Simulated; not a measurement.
Property card for Ba2Cd

All numbers below come from DFT PBEsol, scalar-relativistic, plane waves, PAW.

Settings: cutoff 420 eV, Γ-centred mesh 14×14×14 on the computed 3-atom cell, Gaussian smearing of 0.10 eV; no spin polarisation.

The structure is relaxed at this level of theory with its symmetry kept. Whether it is the stable form of this composition wasn't checked.

```
CELL_PARAMETERS angstrom
-2.10173 2.10173 7.41192
2.10173 -2.10173 7.41192
2.10173 2.10173 -7.41192
ATOMIC_POSITIONS crystal
Ba 0.36842 0.36842 0.00000
Ba 0.63158 0.63158 0.00000
Cd 0.00000 0.00000 0.00000
```

```
Space group                                                       : I4/mmm (No. 139)
Volume per atom                                                   : 43.65 Å³
Formation energy from the elements' standard states (uncorrected) : -0.228 eV/atom
Kohn–Sham band gap                                                : none (metal)
Density of states at the Fermi level                              : 3.53 states/eV per cell
Bulk modulus                                                      : 15.3 GPa
Its pressure derivative                                           : 3.1
Bader charges (e)                                                 : Ba (2 in the cell) 0.64, Cd (1 in the cell) -1.27
```

Spin-orbit coupling is left out, which matters for the bands of heavy elements.

Timing: 8 of the runs behind this took 3.4 s to 4.2 min of wall time each (median 2.5 min), on 1 to 4 threads of Arm Neoverse V1 (where recorded). For example: PBEsol fixed-volume relaxation (4 runs), 2.4 to 2.5 min each on one thread; PBEsol single point, 2.8 min on one thread; PBEsol cell relaxation, 4.2 min on one thread. This isn't a like-for-like benchmark. Some hosts were shared, so the times are rough. The program was a development build.
